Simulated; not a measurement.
LaIr2 (cubic Laves (MgCu2 type), Fd-3m), r²SCAN (plane waves, PAW), all energies at zero smearing, with the estimated change up to a 700 eV cutoff added, with one set of potentials and settings (totals compare only within such a set). Cell of 6 atoms (2 La, 4 Ir): -60328.945 eV.

| element | reference phase | E (eV/atom) |
|---|---|---|
| La | P6_3/mmc, 4 atoms in the cell | -6264.6784 |
| Ir | Fm-3m, 1 atoms in the cell | -11948.7272 |

Formation energy per atom, worked out: (-60328.945 − 2×(-6264.6784) − 4×(-11948.7272))/6 = -0.780 eV/atom (-75 kJ per mol of atoms), at 0 K, without zero-point energy or fitted corrections.

Measured, for comparison: ΔH_f (eV/atom) -0.65 [room temperature; 298 K; as given in Amanda Wang, Ryan Kingsbury, Matthew McDermott et al., Scientific Reports (2021), doi:10.1038/s41598-021-94550-5] against -0.78. The calculation is for a static lattice.

The workflow started from a Materials Project entry (that database holds measured and hypothetical structures alike); the Crystallography Open Database files this formula in space group No. 227, but the cells were not matched. Whether it is the stable phase at ambient conditions was not checked. Symmetry was held in the r²SCAN relaxation; its stability against distortions is not shown here. The run is not spin-polarised. The references are the lowest solids computed at this level, not always the standard phases. Scalar-relativistic: spin–orbit coupling is off unless named, which matters more the heavier the elements.

Potentials: the later of the program's two PAW sets.
